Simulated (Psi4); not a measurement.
**AlCl (aluminium monochloride): HSE06/aug-cc-pVTZ**

Aim: the vertical singlet–triplet gap of AlCl (aluminium monochloride) at HSE06/aug-cc-pVTZ, from 2 runs. 

The calculation is run with Psi4 1.11.

4 further runs of the same task are left out: 4 that didn't finish.

**What is known from experiment.**

For the free AlCl molecule, ultraviolet absorption in laser-ablated gas cooled by helium puts the A¹Π(v′=0) ← X¹Σ⁺(v=0) Q branch of Al³⁵Cl, a peak of overlapping lines, at 38237.4877 ± 0.0005 cm⁻¹ [1]. Laser-induced fluorescence in a cryogenic buffer-gas beam used the same Q transitions, at a nominal wavelength of 261.5 nm [2]. A Dunham fit to the absorption data, which cover only the 0–0 and 1–1 bands, gives a minimum-to-minimum energy Tₑ of 38253.22 ± 0.02 cm⁻¹ [1]. The Q-branch peak lies about 16 cm⁻¹ below this, chiefly because the zero-point energy is smaller in the A state.

For the A state, the fit gives harmonic frequencies ωₑ of 452.54 ± 0.05 cm⁻¹ (Al³⁵Cl) and 447.19 ± 0.05 cm⁻¹ (Al³⁷Cl) [1]; anharmonicity puts the fundamentals about 11 cm⁻¹ lower. The rotational constants Bₑ are 0.24535 ± 0.00002 and 0.23958 ± 0.00002 cm⁻¹, respectively [1]. The equilibrium bond length is reported as 2.1220 Å [1], but Bₑ implies a bond about 0.002 Å longer, so the third decimal is doubtful.

For the a³Π₁ state, two experimental Tₑ values quoted from earlier work are 24593.84 and 24855.46 cm⁻¹ [1]. Their difference is close to the zero-point energy of the triplet state, so the higher value may refer to its v=0 level, counted from the ground-state minimum, rather than to its own minimum. The same two experiments give a³Π₁–a³Π₀ splittings of 65.84 and 62.36 cm⁻¹, and a³Π₂–a³Π₁ splittings of 64.16 and 64.29 cm⁻¹ [1]; the spread is thus much larger for the lower interval.

Sources

[1] "Spectroscopy on the $A^1\Pi \leftarrow X^1\Sigma^+$ Transition of Buffer-Gas Cooled AlCl" (2021, arXiv:2105.01211)
[2] "Low Duty Cycle Pulsed UV Technique for Spectroscopy of Aluminum Monochloride" (2024, arXiv:2406.03483)

This is context; the session makes no direct comparison.

## (1) The structure to begin with

AlCl has 2 atoms, charge 0, and is taken as a singlet. SMILES: `[Al][Cl]`. Geometry: the measured bond length.

Bond lengths: Al1–Cl2 2.130 Å.

## (2) A single-point energy at HSE06/aug-cc-pVTZ

File input.json:

```json
{
 "schema_name": "qcschema_input",
 "schema_version": 1,
 "molecule": {
  "schema_name": "qcschema_molecule",
  "schema_version": 2,
  "symbols": ["Al", "Cl"],
  "geometry": [0.0, 0.0, 0.0, 0.0, 0.0, 4.02533018],
  "molecular_charge": 0,
  "molecular_multiplicity": 1,
  "fix_symmetry": "c1",
  "fix_com": true,
  "fix_orientation": true
 },
 "driver": "energy",
 "model": {
  "method": "hse06",
  "basis": "aug-cc-pVTZ"
 },
 "keywords": {
  "puream": true,
  "e_convergence": 1e-09,
  "d_convergence": 1e-08,
  "scf_type": "pk",
  "dft_radial_points": 99,
  "dft_spherical_points": 590,
  "scf_properties": ["MULLIKEN_CHARGES", "LOWDIN_CHARGES", "WIBERG_LOWDIN_INDICES"]
 }
}
```

The run is started by

```sh
$ psi4 --qcschema input.json -n 1 --memory 1600MB
```

stdout:

```text
[...]
  Running in c1 symmetry.
[...]
  Nuclear repulsion =   54.902328533953948
[...]
  Multiplicity = 1
[...]
  Nalpha       = 15
  Nbeta        = 15
[...]
    Number of basis functions: 100
[...]
   @RKS iter   1:  -702.42638965048627   -3.00040e-01   3.45576e-03 ADIIS/DIIS
[...]
   @RKS iter   9:  -702.47944253431035   -4.66116e-12   5.86761e-09 DIIS
[...]
    Orbital Energies [Eh]
    ---------------------
    Doubly Occupied:
       1A   -101.704853     2A    -56.197595     3A     -9.502393
       4A     -7.231006     5A     -7.229545     6A     -7.229545
       7A     -4.198383     8A     -2.728426     9A     -2.728426
      10A     -2.724732    11A     -0.809850    12A     -0.405115
      13A     -0.327727    14A     -0.327727    15A     -0.242779
[...]
  @RKS Final Energy:  -702.47944253431035
   => Energetics <=
    Nuclear Repulsion Energy =             54.9023285339539484
    One-Electron Energy =               -1082.1426745184376159
    Two-Electron Energy =                 360.4421771348805237
    DFT Exchange-Correlation Energy =     -35.6812736847073282
    Empirical Dispersion Energy =           0.0000000000000000
    VV10 Nonlocal Energy =                  0.0000000000000000
    Total Energy =                       -702.4794425343104649
[...]
 Multipole Moments:
 ------------------------------------------------------------------------------------
     Multipole            Electronic (a.u.)      Nuclear  (a.u.)        Total (a.u.)
 ------------------------------------------------------------------------------------
 L = 1.  Multiply by 2.5417464519 to convert [e a0] to [Debye]
 Dipole X            :          0.0000000            0.0000000            0.0000000
 Dipole Y            :          0.0000000            0.0000000            0.0000000
 Dipole Z            :        -69.0213063           68.4306131           -0.5906932
 Magnitude           :                                                    0.5906932
[...]
  Mulliken Charges: (a.u.)
   Center  Symbol    Alpha    Beta     Spin     Total
       1    AL     6.37117  6.37117  0.00000  0.25766
       2    CL     8.62883  8.62883  0.00000 -0.25766
   Total alpha = 15.00000, Total beta = 15.00000, Total charge = -0.00000
  Lowdin Charges: (a.u.)
   Center  Symbol    Alpha    Beta     Spin     Total
       1    AL     6.56202  6.56202  0.00000 -0.12405
       2    CL     8.43798  8.43798  0.00000  0.12405
  Total alpha = 15.00000, Total beta = 15.00000, Total charge =  0.00000
[...]
```

The result, in JSON:

```text
{
 "driver": "energy",
 "model": {
  "method": "hse06",
  "basis": "aug-cc-pVTZ"
 },
 "success": true,
 "return_result": -702.4794425343104,
 "properties": {
  "calcinfo_nbasis": 100,
  "calcinfo_nmo": 100,
  "calcinfo_nalpha": 15,
  "calcinfo_nbeta": 15,
  "calcinfo_natom": 2,
  "nuclear_repulsion_energy": 54.90232853395395,
  "return_energy": -702.4794425343104,
  "scf_one_electron_energy": -1082.1426745184376,
  "scf_two_electron_energy": 360.4421771348805,
  "scf_xc_energy": -35.68127368470733,
  "scf_dipole_moment": [9.40941006350489e-15, 2.2921183260383977e-14, -0.5906932478662128],
  "scf_total_energy": -702.4794425343104,
  "scf_iterations": 9
 }
}
```

Run time: 78 s. Hardware: 1 thread of Intel Xeon at 2.50GHz (Skylake/Cascade Lake), shared host; peak memory 1 GiB.

## (3) The triplet

File input.in:

```
memory 1.6 GB

molecule m {
  0 3
  Al
  Cl 1 R2

  R2 = 2.130113
  symmetry c1
  no_reorient
  no_com
}

set {
  basis                aug-cc-pVTZ
  reference            uks
  puream               true
  e_convergence        1e-09
  d_convergence        1e-08
  scf_type             pk
  dft_radial_points    99
  dft_spherical_points 590
  maxiter              100
}

E, wfn = energy("hse06", return_wfn=True)
oeprop(wfn, "LOWDIN_CHARGES", "WIBERG_LOWDIN_INDICES", "QUADRUPOLE", title="HSE06")
print_variables()
```

The run is started by

```sh
$ psi4 -i input.in -o input.out -n 1
```

input.out:

```text
[...]
  Running in c1 symmetry.
[...]
  Nuclear repulsion =   54.902328448335837
[...]
  Multiplicity = 3
[...]
  Nalpha       = 16
  Nbeta        = 14
[...]
    Number of basis functions: 100
[...]
   @UKS iter   1:  -702.32469427007948   -1.98345e-01   3.28272e-03 DIIS/ADIIS
[...]
   @UKS iter  10:  -702.37673551342039   -7.84439e-12   5.11098e-09 DIIS
[...]
   @S^2 Observed:                2.001770209E+00
[...]
    Orbital Energies [Eh]
    ---------------------
    Alpha Occupied:
       1A   -101.723943     2A    -56.232089     3A     -9.519905
       4A     -7.251903     5A     -7.246369     6A     -7.245778
       7A     -4.234753     8A     -2.766384     9A     -2.763383
      10A     -2.763330    11A     -0.825725    12A     -0.429174
      13A     -0.339851    14A     -0.338828    15A     -0.297442
      16A     -0.144210
    Alpha Virtual:
      17A     -0.103812    18A     -0.028800    19A     -0.007589
      20A      0.010891    21A      0.015087    22A      0.030456
      23A      0.034667    24A      0.037859    25A      0.052347
[...]
  @UKS Final Energy:  -702.37673551342039
   => Energetics <=
    Nuclear Repulsion Energy =             54.9023284483358367
    One-Electron Energy =               -1081.4190437678407761
    Two-Electron Energy =                 359.8199699530238718
    DFT Exchange-Correlation Energy =     -35.6799901469392822
    Empirical Dispersion Energy =           0.0000000000000000
    VV10 Nonlocal Energy =                  0.0000000000000000
    Total Energy =                       -702.3767355134203854
[...]
 Multipole Moments:
 ------------------------------------------------------------------------------------
     Multipole            Electronic (a.u.)      Nuclear  (a.u.)        Total (a.u.)
 ------------------------------------------------------------------------------------
 L = 1.  Multiply by 2.5417464519 to convert [e a0] to [Debye]
 Dipole X            :          0.0000000            0.0000000            0.0000000
 Dipole Y            :         -0.0000000            0.0000000           -0.0000000
 Dipole Z            :         -0.9369102            0.2658241           -0.6710861
 Magnitude           :                                                    0.6710861
 L = 2.  Multiply by 1.3450342976 to convert [e a0^2] to [Debye ang]
 Quadrupole XX       :        -22.1668417            0.0000000          -22.1668417
 Quadrupole XY       :          0.3629963            0.0000000            0.3629963
[...]
```

It took 79 s on 1 thread of Intel Xeon at 2.50GHz (Skylake/Cascade Lake), shared host; peak memory 1 GiB.

## (4) What came out

Level: HSE06/aug-cc-pVTZ.

```
                                        quantity          value
                           singlet: total energy  -702.47944 Eh
                          singlet: dipole moment         1.50 D
                            singlet: HOMO energy       -6.61 eV
                            singlet: LUMO energy       -2.04 eV
                          singlet: HOMO–LUMO gap        4.56 eV
                           triplet: total energy  -702.37674 Eh
                          triplet: dipole moment         1.71 D
     triplet: HOMO energy (highest over α and β)       -3.92 eV
                                   triplet: ⟨S²⟩          2.002
vertical energy of the triplet above the singlet       2.795 eV
```

What this shows: At this shape the triplet lies 2.79 eV (64 kcal/mol) above the singlet.
